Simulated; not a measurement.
System: chalcopyrite ZnSnAs₂. Method: r²SCAN (plane waves, PAW).

Settings: plane-wave cutoff 560 eV, 8×8×8 k mesh, Fermi–Dirac smearing 0.01 eV, scalar-relativistic PAW data made under PBE.

Cell (measured lattice):

```
CELL_PARAMETERS angstrom
     -2.92500     2.92500     5.85000
      2.92500    -2.92500     5.85000
      2.92500     2.92500    -5.85000
ATOMIC_POSITIONS crystal
  Zn 0.00000 0.00000 0.00000
  Zn 0.75000 0.25000 0.50000
  Sn 0.50000 0.50000 0.00000
  Sn 0.25000 0.75000 0.50000
  As 0.87500 0.90061 0.52561
  As 0.09939 0.62500 0.97439
  As 0.37500 0.34939 0.47439
  As 0.65061 0.12500 0.02561
```

Question: Predict the band gap.

Answer: 
band gap: 0.36 eV

Measured, for comparison: band gap 0.75 eV (temperature not stated, not corrected to a static lattice, direct or pseudo-direct at Γ, our sources range from 0.65 to 0.75; as tabulated in Ghosh et al. (2024), arXiv:2401.16805).

Note: cell and atoms aren't relaxed at this level (largest force component 0.12 eV/Å, pressure 0.6 GPa).

Spin–orbit coupling is not included.

Static lattice: no zero-point or thermal effects.

Computing time: about 6 core-minutes (a rough figure).

The program is an electronic-structure code.
